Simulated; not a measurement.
In the unnamed program at the r²SCAN level (PAW), W in the bcc (W type) structure (Im-3m) relaxes to a = 3.169 Å.

Electronic character: metallic (no gap).

Measured, for comparison: a (Å) 3.160 [static lattice; 0 K; as given in Daniel Mejia-Rodriguez, S. B. Trickey, Physical review. B. (2018), arXiv:1807.09216] against 3.169. The calculation is for a static lattice.

The cell was relaxed with r²SCAN under the symmetry of its start. The run is not spin-polarised. Scalar-relativistic: spin–orbit coupling is off unless named, which matters more the heavier the elements.

Potentials: the earlier of the program's two PAW sets. The files were generated under PBE; for other functionals the program regenerates the frozen cores, and for LDA and PBEsol the local potential too.
